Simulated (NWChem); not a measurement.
**M06-2X/def2-TZVPPD run of NH3 (SMILES N)**

What is the energy change on altering one bond length of NH3 at M06-2X/def2-TZVPPD? Input form: an ASE script.

Program for the calculation: NWChem 7.3.0.

1 further run of the same task is left out (set aside as unsound or not needed). Runs told in other sessions of the task aren't counted.

**What was measured.**

NIST CCCBDB quotes, for the gas: dipole moment 1.47 D.

The runs below are set against these values where they give the same quantity.

### Step 1. Starting point

The species is NH3 (4 atoms), meant as a singlet with charge 0. As SMILES, `N`. The shape is that of a PBE0-D4/def2-TZVP optimisation.

Bond lengths: N1–H2 1.013 Å, N1–H3 1.013 Å, N1–H4 1.013 Å. Angles: H2–N1–H3 107.1°, H2–N1–H4 107.1°, H3–N1–H4 107.1°.

### Step 2. Energy and gradient at M06-2X/def2-TZVPPD

a.xyz

```xyz
4
H3N
N     -0.069910     0.249470     0.110930
H      0.490470    -0.301820     0.749180
H     -0.887480    -0.301940    -0.118910
H      0.466920     0.354280    -0.741200
```

run.py

```python
from ase.io import read
from ase.calculators.nwchem import NWChem

atoms = read('a.xyz')

calc = NWChem(
    label='a',
    theory='dft',
    memory='2200 mb',
    basis='def2-TZVPPD',
    basispar='spherical bse',
    dft={'xc': 'm06-2x', 'mult': '1', 'grid': 'xfine', 'convergence': 'energy 1e-08', 'iterations': '100', 'mulliken': None},
)
atoms.calc = calc

forces = atoms.get_forces()
e = atoms.get_potential_energy()
print(f"E = {e:.6f} eV")
print("forces (eV/A):")
for s, f in zip(atoms.symbols, forces):
    print(f"{s:2s} {f[0]:10.5f} {f[1]:10.5f} {f[2]:10.5f}")
print("dipole (e A):", atoms.get_dipole_moment().round(4))
```

Launch:

```console
$ export ASE_NWCHEM_COMMAND="nwchem PREFIX.nwi > PREFIX.nwo"
$ python run.py
```

Standard output:

```text
E = -1538.890122 eV
forces (eV/A):
N     0.00427   -0.01476   -0.00638
H    -0.01090    0.00931   -0.01363
H     0.01687    0.00920    0.00386
H    -0.01023   -0.00375    0.01615
dipole (e A): [ 0.0788 -0.2812 -0.125 ]
```

The calculator wrote a.nwi:

```
title "a"

permanent_dir a

scratch_dir a

start a

geometry units angstrom nocenter noautosym noautoz
  N  -6.9910000000000000e-02 2.4947000000000000e-01 1.1093000000000000e-01
  H  4.9047000000000002e-01 -3.0181999999999998e-01 7.4917999999999996e-01
  H  -8.8748000000000005e-01 -3.0193999999999999e-01 -1.1891000000000000e-01
  H  4.6692000000000000e-01 3.5427999999999998e-01 -7.4119999999999997e-01
end

memory 2200 mb

basis spherical bse noprint
   * library def2-TZVPPD
end

dft
  xc m06-2x
  mult 1
  grid xfine
  convergence energy 1e-08
  iterations 100
  mulliken
end

task dft gradient
```

a.nwo:

```text
Northwest Computational Chemistry Package (NWChem) 7.3.0
             --------------------------------------------------------

           Job information
           ---------------

    nwchem branch   = 7.3.0
    use scalapack   = T
    input           = a.nwi
    prefix          = a.
    data base       = a/a.db
    status          = startup
    nproc           =        1

           Memory information
           ------------------

    heap     =     72089600 doubles =      550.0 Mbytes
    stack    =     72089597 doubles =      550.0 Mbytes
    global   =    144179200 doubles =     1100.0 Mbytes (distinct from heap & stack)
    total    =    288358397 doubles =     2200.0 Mbytes
    verify   = yes
    hardfail = no

           Directory information
           ---------------------

  0 permanent = a
  0 scratch   = a

[... 84 lines left out ...]
  convergence criterion.
[... 17 lines left out ...]
          Convergence on gradient requested:  5.00D-04
[... 23 lines left out ...]
          Convergence aids based upon iterative change in
[... 28 lines left out ...]
 1-e energy   =     -98.198773
[... 42 lines left out ...]
         Total DFT energy =      -56.553169359695
[... 2 lines left out ...]
    Exchange-Corr. energy =       -7.993189839056
[... 685 lines left out ...]
          Convergence on energy requested:  1.00D-08
[... 21 lines left out ...]
          Spatial weights used:  Erf1
[... 4 lines left out ...]
          total energy or number of iterations.
[... 18 lines left out ...]
                            NWChem DFT Gradient Module
                            --------------------------

                                         a

  charge          =   0.00
  wavefunction    = closed shell

                         DFT ENERGY GRADIENTS

    atom               coordinates                        gradient
                 x          y          z           x          y          z
   1 N      -0.132111   0.471430   0.209627   -0.000083   0.000287   0.000124
   2 H       0.926854  -0.570357   1.415745    0.000212  -0.000181   0.000265
   3 H      -1.677094  -0.570584  -0.224707   -0.000328  -0.000179  -0.000075
   4 H       0.882351   0.669492  -1.400665    0.000199   0.000073  -0.000314

                 ----------------------------------------
                 |  Time  |  1-e(secs)   |  2-e(secs)   |
                 ----------------------------------------
                 |  CPU   |       0.01   |       2.47   |
                 ----------------------------------------
                 |  WALL  |       0.01   |       2.47   |
                 ----------------------------------------

 Task  times  cpu:       31.7s     wall:       31.7s
 Total times  cpu:       31.7s     wall:       31.7s
```

It took 33 s on 1 thread of Intel Xeon Platinum 8259CL at 2.50GHz (Skylake/Cascade Lake), shared host; peak memory 0.14 GiB.

### Step 3. The distorted shape: a single-point energy at M06-2X/def2-TZVPPD

a.xyz

```xyz
4
H3N M06-2X
N     -0.338349     0.197060     0.537033
H      0.222031    -0.354230     1.175283
H     -1.155919    -0.354350     0.307193
H      0.466920     0.354280    -0.741200
```

run.py

```python
from ase.io import read
from ase.calculators.nwchem import NWChem

atoms = read('a.xyz')

calc = NWChem(
    label='a',
    theory='dft',
    memory='2200 mb',
    basis='def2-TZVPPD',
    basispar='spherical bse',
    dft={'xc': 'm06-2x', 'mult': '1', 'grid': 'xfine', 'convergence': 'energy 1e-08', 'iterations': '100', 'mulliken': None},
    task='energy',
)
atoms.calc = calc

e = atoms.get_potential_energy()
print(f"E = {e:.6f} eV")
print("dipole (e A):", atoms.get_dipole_moment().round(4))
```

Launch:

```console
$ export ASE_NWCHEM_COMMAND="nwchem PREFIX.nwi > PREFIX.nwo"
$ python run.py
```

Standard output:

```text
E = -1536.517397 eV
dipole (e A): [ 0.0735 -0.2685 -0.1166]
```

The calculator wrote a.nwi:

```
title "a"

permanent_dir a

scratch_dir a

start a

geometry units angstrom nocenter noautosym noautoz
  N  -3.3834900000000001e-01 1.9706000000000001e-01 5.3703299999999998e-01
  H  2.2203100000000001e-01 -3.5422999999999999e-01 1.1752830000000001e+00
  H  -1.1559189999999999e+00 -3.5435000000000000e-01 3.0719299999999999e-01
  H  4.6692000000000000e-01 3.5427999999999998e-01 -7.4119999999999997e-01
end

memory 2200 mb

basis spherical bse noprint
   * library def2-TZVPPD
end

dft
  xc m06-2x
  mult 1
  grid xfine
  convergence energy 1e-08
  iterations 100
  mulliken
end

task dft energy
```

a.nwo:

```text
Northwest Computational Chemistry Package (NWChem) 7.3.0
             --------------------------------------------------------

           Job information
           ---------------

    nwchem branch   = 7.3.0
    use scalapack   = T
    input           = a.nwi
    prefix          = a.
    data base       = a/a.db
    status          = startup
    nproc           =        1

           Memory information
           ------------------

    heap     =     72089600 doubles =      550.0 Mbytes
    stack    =     72089597 doubles =      550.0 Mbytes
    global   =    144179200 doubles =     1100.0 Mbytes (distinct from heap & stack)
    total    =    288358397 doubles =     2200.0 Mbytes
    verify   = yes
    hardfail = no

           Directory information
           ---------------------

  0 permanent = a
  0 scratch   = a

[... 79 lines left out ...]
  convergence criterion.
[... 18 lines left out ...]
          Convergence on density requested:  1.00D-05
[... 22 lines left out ...]
          Convergence Information
[... 57 lines left out ...]
   convergence    iter        energy       DeltaE   RMS-Dens  Diis-err    time
[... 13 lines left out ...]
           Coulomb energy =       37.783497236705
[... 7 lines left out ...]
                       DFT Final Molecular Orbital Analysis
[... 643 lines left out ...]
 center of mass
 --------------
 x =  -0.57808124 y =   0.26663224 z =   0.91755071

 moments of inertia (a.u.)
 ------------------
           9.462022150419          -1.076685044781           1.639456672236
          -1.076685044781          13.181040406530           1.708692269272
           1.639456672236           1.708692269272           7.892274274840

     Multipole analysis of the density
     ---------------------------------

     L   x y z        total         alpha         beta         nuclear
     -   - - -        -----         -----         ----         -------
     0   0 0 0     -0.000000     -5.000000     -5.000000     10.000000

     1   1 0 0      0.138886      2.748518      2.748518     -5.358150
[... 8 lines of this table left out ...]
     2   0 0 2     -5.192971     -9.816939     -9.816939     14.440906

 Task  times  cpu:       22.8s     wall:       22.8s
 Total times  cpu:       22.8s     wall:       22.8s
```

Run time: 24 s. Hardware: 1 thread of Intel Xeon Platinum 8259CL at 2.50GHz (Skylake/Cascade Lake), shared host; peak memory 0.12 GiB.

### Step 4. Summary of results

At M06-2X/def2-TZVPPD:

```
                                                         quantity         value
                                        first shape: total energy  -56.55317 Eh
                                       first shape: dipole moment        1.53 D
                                         first shape: HOMO energy      -9.27 eV
                                         first shape: LUMO energy       0.61 eV
                                       first shape: HOMO–LUMO gap       9.88 eV
                            first shape: largest force on an atom    0.020 eV/Å
                                    distorted shape: total energy  -56.46597 Eh
                                   distorted shape: dipole moment        1.45 D
                                     distorted shape: HOMO energy      -9.17 eV
                                     distorted shape: LUMO energy      -0.36 eV
                                   distorted shape: HOMO–LUMO gap       8.81 eV
energy change with the N1–H4 bond stretched from 1.013 to 1.519 Å      2.373 eV
```

**Reading.** With the N1–H4 bond stretched from 1.013 to 1.519 Å the energy rises by 2.37 eV (229 kJ/mol). Experiment gives 1.47 D for the dipole moment (NIST CCCBDB), so the computed value is 0.06 D (4 %) too high. Mulliken charges (distorted shape) run from -0.57 on N1 to +0.19 on H2; in a basis this large or diffuse they mean little.
